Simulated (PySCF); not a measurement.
For rock-salt LiCl, MP2 (GTH pseudopotentials, Gaussian basis; PySCF) gives:

```
Quantity                    Value
-------------------  ------------
lattice parameter a       5.014 Å
bulk modulus             40.0 GPa
cohesive energy      3.76 eV/atom
```

Problem. What does CCSD(T) (PySCF, GTH pseudopotentials, Gaussian basis) give for the same quantities?

Solution. 
- lattice constant a: 5.061 Å (grows by 0.9 %)
- bulk modulus: 35.7 GPa (shrinks by 11 %)
- cohesive energy: 3.66 eV/atom (falls by 0.10 eV/atom)

For comparison: lattice constant a 5.07 Å (measured, static lattice: zero-point anharmonic expansion removed, our sources range from 5.056 to 5.072; as tabulated in Mejia-Rodriguez and Trickey (2018), arXiv:1807.09216); bulk modulus 38.7 GPa (measured, 0 K value with the zero-point phonon effect removed, our sources range from 37.3 to 38.7; as tabulated in Mejia-Rodriguez and Trickey (2018), arXiv:1807.09216); cohesive energy 3.59 eV/atom (measured, static lattice: zero-point vibration energy added; as tabulated in Mejia-Rodriguez and Trickey (2018), arXiv:1807.09216).

Changes are worked out from the printed values. The CCSD(T) values carry estimated numerical uncertainties of about 0.03 Å, 2.7 GPa and 0.12 eV/atom, so the change in cohesive energy is not resolved. Both levels include an all-electron correction to the pseudopotential results, and CCSD(T) uses local natural orbitals with an MP2 correction.

Unless a cell is named, each level is at its own relaxed cell (MP2 15.75, CCSD(T) 16.20 Å³/atom).
